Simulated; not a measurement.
# C₂H₆NO+ (SMILES [OH3+].CC#N): one structure at several levels

The atoms stand at the structure in which a pair of molecules ended after relaxing, with changed bonds. How far do the functionals agree with CCSD(T) there?

Computed with an electronic-structure code, Gaussian basis. Level: single points in def2-TZVPP.

Correlated methods freeze the cores. B3LYP uses VWN-RPA correlation.

2 further runs of the same task are left out: 2 set aside as unsound or not needed.

### 1 Where the work starts

10 atoms, charge 1, spin multiplicity 1.

Atoms are counted from 1 here; the program's logs count them from 0.

Bond lengths: O1–H2 0.964 Å, O1–H3 0.964 Å, H4–N7 1.140 Å, C5–C6 1.435 Å, C5–H8 1.093 Å, C5–H9 1.093 Å, C5–H10 1.093 Å, C6–N7 1.140 Å. Angles: H2–O1–H3 108.8°, C6–C5–H8 109.2°, C6–C5–H9 109.3°, C6–C5–H10 109.2°, H8–C5–H9 109.7°, H8–C5–H10 109.6°, H9–C5–H10 109.7°, C5–C6–N7 180.0°, H4–N7–C6 179.3°.

Geometry (Å):

| atom | x (Å) | y (Å) | z (Å) |
| --- | --- | --- | --- |
| O1 | -0.60182 | 1.42060 | -2.30229 |
| H2 | -1.50906 | 1.62994 | -2.55031 |
| H3 | -0.07066 | 1.34363 | -3.10252 |
| H4 | -0.32152 | 0.70583 | -1.20188 |
| C5 | 0.52932 | -1.08390 | 1.93939 |
| C6 | 0.19890 | -0.39711 | 0.72408 |
| N7 | -0.06349 | 0.14872 | -0.24145 |
| H8 | 0.10236 | -0.54184 | 2.78673 |
| H9 | 0.11966 | -2.09620 | 1.90531 |
| H10 | 1.61621 | -1.12967 | 2.04294 |

### 2 PBE-D4/def2-TZVPP

Contents of run/in.yaml:

```yaml
crystal:
  periodic: [false, false, false]
  atoms:
    - {symbol: O, position_ang: [-0.601818, 1.420598, -2.302291]}
    - {symbol: H, position_ang: [-1.509060, 1.629939, -2.550311]}
    - {symbol: H, position_ang: [-0.070663, 1.343626, -3.102522]}
    - {symbol: H, position_ang: [-0.321522, 0.705829, -1.201883]}
    - {symbol: C, position_ang: [0.529324, -1.083898, 1.939394]}
    - {symbol: C, position_ang: [0.198899, -0.397111, 0.724081]}
    - {symbol: N, position_ang: [-0.063490, 0.148725, -0.241448]}
    - {symbol: H, position_ang: [0.102360, -0.541836, 2.786729]}
    - {symbol: H, position_ang: [0.119657, -2.096197, 1.905310]}
    - {symbol: H, position_ang: [1.616211, -1.129675, 2.042940]}
basis:
  gaussian: {orbitals: def2-TZVPP}
total_charge: 1
hamiltonian: {xc: pbe, dispersion: d4}
```

Started as:

```bash
dft run in.yaml --threads 4 --pin off --events-out ev --progress --plain --max-ram 9574MiB
```

The log of the run:

```text
Functional definition: PBE
  name "PBE"
  cite "Perdew, Burke & Ernzerhof, Phys. Rev. Lett. 77, 3865 (1996) doi:10.1103/PhysRevLett.77.3865"
  parent pbe
  parameter kappa = 0.804
  parameter beta = 0.06672455060314922
  exchange = pbe_x(kappa = kappa, mu = beta*pi^2/3)
  correlation = pbe_c(beta = beta)
1020 factors; their error is unknown
mean field evaluation 1: about -5676.3024 eV, gradient 1.1e2 eV
mean field evaluation 2: about -5640.9624 eV, gradient 1.6e2 eV
mean field evaluation 4: about -5696.2560 eV, gradient 2.3e1 eV
mean field evaluation 8: about -5697.2563 eV, gradient 1.3e-1 eV
mean field evaluation 16: about -5697.2365 eV, gradient 4.3e-4 eV
mean field -5697.23647814 eV, -209.3695788460 hartree, gradient 2.1e-5 eV, S^2 0.000000; 0 other end points of the search recorded, 0 dependent functions left out
reference -5697.23651422 eV, -209.3695801719 hartree; 16, 16 occupied and 192, 192 virtual orbitals, 1020 factors
Total energy: -5697.32846236 eV, -209.3729592036 hartree
```

Run time: 1.1 s. Hardware: 4 threads of Arm Neoverse V1, shared host; peak memory 0.19 GiB.

### 3 r2SCAN-D4/def2-TZVPP

run/in.yaml: that of step 2 with these lines changed.

```diff
@@ -16,2 +16,2 @@
 total_charge: 1
-hamiltonian: {xc: pbe, dispersion: d4}
+hamiltonian: {xc: r2scan, dispersion: d4}
```

Started as:

```bash
dft run in.yaml --threads 4 --pin off --events-out ev --progress --plain --max-ram 9574MiB
```

The log of the run:

```text
Functional definition: r2SCAN
  name "r2SCAN"
  cite "Furness, Kaplan, Ning, Perdew & Sun, J. Phys. Chem. Lett. 11, 8208 (2020) doi:10.1021/acs.jpclett.0c02405"
  cite "Furness, Kaplan, Ning, Perdew & Sun, J. Phys. Chem. Lett. 11, 9248 (2020) doi:10.1021/acs.jpclett.0c03077"
  parent r2scan
  parameter k0 = 0.174
  parameter k1 = 0.065
  parameter a1 = 4.9479
  exchange = r2scan_x(k0 = k0, k1 = k1, a1 = a1)
  correlation = r2scan_c
1020 factors; their error is unknown
mean field evaluation 1: about -5683.4649 eV, gradient 1.0e2 eV
mean field evaluation 2: about -5665.5091 eV, gradient 1.3e2 eV
mean field evaluation 4: about -5700.4496 eV, gradient 1.4e1 eV
mean field evaluation 8: about -5700.8446 eV, gradient 2.2e-1 eV
mean field evaluation 16: about -5700.8252 eV, gradient 7.0e-5 eV
mean field -5700.82521328 eV, -209.5014624299 hartree, gradient 7.0e-5 eV, S^2 0.000000; 0 other end points of the search recorded, 0 dependent functions left out
reference -5700.82522413 eV, -209.5014628288 hartree; 16, 16 occupied and 192, 192 virtual orbitals, 1020 factors
Total energy: -5700.84933866 eV, -209.5023490214 hartree
```

It took 2.2 s on 4 threads of Arm Neoverse V1, shared host; peak memory 0.21 GiB.

### 4 PBE0-D4/def2-TZVPP

run/in.yaml: that of step 3 with these lines changed.

```diff
@@ -16,2 +16,3 @@
 total_charge: 1
-hamiltonian: {xc: r2scan, dispersion: d4}
+hamiltonian: {xc: pbe0, dispersion: d4}
+output: {orbitals: {seedname: orbitals}}
```

Started as:

```bash
dft run in.yaml --threads 4 --pin off --events-out ev --progress --plain --max-ram 9574MiB
```

The log of the run:

```text
Functional definition: PBE0
  name "PBE0"
  cite "Adamo & Barone, J. Chem. Phys. 110, 6158 (1999) doi:10.1063/1.478522"
[... 2 set-up lines as earlier in the session ...]
  parameter a = 0.25
[... 2 set-up lines as earlier in the session ...]
  exchange = (1 - a)*pbe_x(kappa = kappa, mu = beta*pi^2/3) + a*exact_x
[... 1 set-up line as earlier in the session ...]
1020 factors; their error is unknown
mean field evaluation 1: about -5683.4902 eV, gradient 9.1e1 eV
mean field evaluation 2: about -5675.2995 eV, gradient 1.1e2 eV
mean field evaluation 4: about -5697.3097 eV, gradient 8.6e0 eV
mean field evaluation 8: about -5697.4409 eV, gradient 2.7e-1 eV
mean field evaluation 16: about -5697.4499 eV, gradient 4.6e-5 eV
mean field -5697.44992952 eV, -209.3774230397 hartree, gradient 4.6e-5 eV, S^2 0.000000; 0 other end points of the search recorded, 0 dependent functions left out
reference -5697.44995695 eV, -209.3774240475 hartree; 16, 16 occupied and 192, 192 virtual orbitals, 1020 factors
Total energy: -5697.52672840 eV, -209.3802453465 hartree
```

Wall time 1.5 s (4 threads of Arm Neoverse V1, shared host); peak memory 0.37 GiB.

### 5 B3LYP-D4/def2-TZVPP

run/in.yaml: that of step 4 with these lines changed.

```diff
@@ -16,3 +16,2 @@
 total_charge: 1
-hamiltonian: {xc: pbe0, dispersion: d4}
-output: {orbitals: {seedname: orbitals}}
+hamiltonian: {xc: {name: B3LYP}, dispersion: d4}
```

Started as:

```bash
dft run in.yaml --threads 4 --pin off --events-out ev --progress --plain --max-ram 9574MiB
```

The log of the run, shortened:

```text
Functional definition: B3LYP
  name "B3LYP"
  cite "Stephens, Devlin, Chabalowski & Frisch, J. Phys. Chem. 98, 11623 (1994) doi:10.1021/j100096a001"
  cite "Becke, Phys. Rev. A 38, 3098 (1988) doi:10.1103/PhysRevA.38.3098"
  cite "Lee, Yang & Parr, Phys. Rev. B 37, 785 (1988) doi:10.1103/PhysRevB.37.785"
  cite "Vosko, Wilk & Nusair, Can. J. Phys. 58, 1200 (1980) doi:10.1139/p80-159"
[...]
1020 factors; their error is unknown
[...]
mean field -5704.28304862 eV, -209.6285355350 hartree, gradient 2.4e-5 eV, S^2 0.000000; 0 other end points of the search recorded, 0 dependent functions left out
reference -5704.28328592 eV, -209.6285442556 hartree; 16, 16 occupied and 192, 192 virtual orbitals, 1020 factors
Total energy: -5704.42881294 eV, -209.6338922750 hartree
```

Run time: 1.4 s. Hardware: 4 threads of Arm Neoverse V1, shared host; peak memory 0.37 GiB.

### 6 wB97M-V/def2-TZVPP

run/in.yaml: that of step 5 with these lines changed.

```diff
@@ -16,2 +16,2 @@
 total_charge: 1
-hamiltonian: {xc: {name: B3LYP}, dispersion: d4}
+hamiltonian: {xc: {name: wB97M-V}}
```

Started as:

```bash
dft run in.yaml --threads 4 --pin off --events-out ev --progress --plain --max-ram 9574MiB
```

The log of the run, shortened:

```text
Functional definition: wB97M-V
  name "wB97M-V"
  cite "Mardirossian & Head-Gordon, J. Chem. Phys. 144, 214110 (2016) doi:10.1063/1.4952647"
  cite "Becke, J. Chem. Phys. 107, 8554 (1997) doi:10.1063/1.475007"
  cite "Vydrov & Van Voorhis, J. Chem. Phys. 133, 244103 (2010) doi:10.1063/1.3521275"
  # Of w^i u^j: cxij and so on, Table III.
[...]
  gx(w, u) = 1 - cx + cx01*u + cx10*w
  gss(w, u) = css00 + css04*u^4 + css10*w + css20*w^2 + css43*w^4*u^3
  gos(w, u) = cos00 + cos10*w + (cos20 + cos21*u)*w^2 + (cos60 + cos61*u)*w^6
[...]
      + integral(e_c_pw_mod_opposite_spin*gos(b97_w_opposite, b97_u_opposite)) + vv10(b, c)
1020 factors; their error is unknown
260 factors; integrals over basis functions are off by at most 1.1e-5 eV
[...]
mean field -5701.67087385 eV, -209.5325398825 hartree, gradient 1.4e-5 eV, S^2 0.000000; 0 other end points of the search recorded, 0 dependent functions left out
reference -5701.67091834 eV, -209.5325415176 hartree; 16, 16 occupied and 192, 192 virtual orbitals, 1020 factors
Total energy: -5701.67091834 eV, -209.5325415176 hartree
```

Run time: 4.5 s. Hardware: 4 threads of Arm Neoverse V1, shared host; peak memory 0.49 GiB.

### 7 CCSD(T)/def2-TZVPP

run/in.yaml: that of step 6 with these lines changed.

```diff
@@ -16,2 +16,2 @@
 total_charge: 1
-hamiltonian: {xc: {name: wB97M-V}}
+correlation: {method: ccsd_t}
```

Started as:

```bash
dft run in.yaml --threads 4 --pin off --events-out ev --progress --plain --max-ram 9574MiB
```

The log of the run, shortened:

```text
Functional definition: HF
  name "HF"
  cite "Fock, Z. Phys. 61, 126 (1930) doi:10.1007/BF01340294"
[... 1 set-up line as earlier in the session ...]
[...]
1249 factors; integrals over basis functions are off by at most 1.1e-3 eV
[...]
mean field -5670.48425303 eV, -208.3864527067 hartree, gradient 4.7e-6 eV, S^2 0.000000; 0 other end points of the search recorded, 0 dependent functions left out
4 core orbitals not correlated: weight in the atoms' cores, before any rotation towards them, 1.000 or more for the frozen orbitals, at most 0.000 for the correlated occupied ones
reference -5670.48425303 eV, -208.3864527067 hartree; 12, 12 occupied and 192, 192 virtual orbitals, 1249 factors
second order -21.08047817 eV of doubles, -0.00000000 eV of singles
cycle   1  -21.04773407 eV  change    3.3e-2 eV  update   9.8e-2
[...]
cycle   9  -21.67831912 eV  change   -1.5e-5 eV  update   1.1e-5
perturbative correction -0.87821365 eV, -0.0322737565 hartree
Total energy: -5693.04078581 eV, -209.2153899968 hartree
```

It took 50 s on 4 threads of Arm Neoverse V1, shared host; peak memory 3 GiB.

### 8 Comparison

Energy less the free neutral atoms in their ground states at the same level (atoms from separate runs):

Differences are taken before rounding.

| method | rung | energy less atoms (kcal/mol) | from CCSD(T) (kcal/mol) |
| --- | --- | --- | --- |
| PBE-D4 | GGA | -779.1 | -50.0 |
| r2SCAN-D4 | meta-GGA | -751.3 | -22.3 |
| PBE0-D4 | hybrid | -753.6 | -24.5 |
| B3LYP-D4 | hybrid | -754.1 | -25.1 |
| wB97M-V | range-separated hybrid | -756.4 | -27.3 |
| Hartree-Fock | wavefunction | -492.1 | +236.9 |
| MP2 | wavefunction | -746.9 | -17.8 |
| CCSD | wavefunction | -714.5 | +14.5 |
| CCSD(T) | wavefunction | -729.0 | 0 |

Times, from a shared host:

| method | time |
| --- | --- |
| PBE-D4 | 1.1 s |
| r2SCAN-D4 | 2.2 s |
| PBE0-D4 | 1.5 s |
| B3LYP-D4 | 1.4 s |
| wB97M-V | 4.5 s |
| CCSD(T) | 50 s |

### 9 Summary of results

```
                                  quantity                value
energy less free atoms, CCSD(T)/def2-TZVPP      -729.0 kcal/mol
                    HOMO and LUMO, PBE0-D4  -15.36 and -5.23 eV
                             T1 diagnostic                0.011
```

Against CCSD(T) the functionals' energies less atoms differ by -50.0 to -22.3 kcal/mol, PBE-D4 by -50.0 kcal/mol. The reference is not at the basis limit: in triple zeta CCSD(T) underbinds, which counts against methods that bind more; the gaps are no ranking.
